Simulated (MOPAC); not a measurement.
# PM7 run of CO (carbon monoxide)

Aim: a geometry optimisation of CO (carbon monoxide). 

The results are computed with MOPAC 23.2.5.

4 further runs of the same task are left out: 2 that didn't finish, 2 set aside as unsound or not needed.

## (1) Starting point

The species is CO (2 atoms), meant as a singlet with charge 0. SMILES: `[C-]#[O+]`. All atoms were displaced at random from a relaxed shape. The run starts from this shape.

Bond lengths: C1–O2 1.120 Å.

## (2) A structure relaxation at PM7

co.mop reads:

```
PM7 CYCLES=300 PRECISE GRADIENTS DISP GNORM=0.02 AUX(PRECISION=9) THREADS=1
CO

C      0.481700 +1    -0.138365 +1     0.246865 +1
O     -0.483053 +1     0.143869 +1    -0.246729 +1
```

Run with:

```
mopac co.mop
```

What values should one expect? Wanted: total energy at the end; dipole moment; HOMO energy; LUMO energy; HOMO–LUMO gap; bond length; dispersion energy; heat of formation.

Answer, from the run:

Level: PM7.

| quantity | value |
| --- | --- |
| total energy at the end | -15.33950 Eh |
| dipole moment | 0.75 D |
| HOMO energy | -12.33 eV |
| LUMO energy | 1.59 eV |
| HOMO–LUMO gap | 13.93 eV |
| bond length | 1.139 Å |
| dispersion energy | -0.02 kJ/mol |
| heat of formation | -18.3 kcal/mol |

At the final geometry: Bond lengths: C1–O2 1.139 Å. The optimisation took 3 steps and changed the energy by -0.020 eV. The measured dipole moment is 0.11 D (NIST CCCBDB); the computed value is 0.64 D (585 %) too high. The measured heat of formation at 298 K is -26.4 kcal/mol (Active Thermochemical Tables); the method is off by +8.1 kcal/mol.

**Sources of the measured values.**

From NIST CCCBDB, for the gas: dipole moment 0.11 D.

Active Thermochemical Tables quotes, for the gas at 298.15 K: heat of formation -26.4 kcal/mol.

The MOPAC run behind this (2 atoms in its input) took 0.04 s of wall time on one thread of AMD EPYC 9R45 (Zen 5). The host was shared with other jobs, which can slow a run.
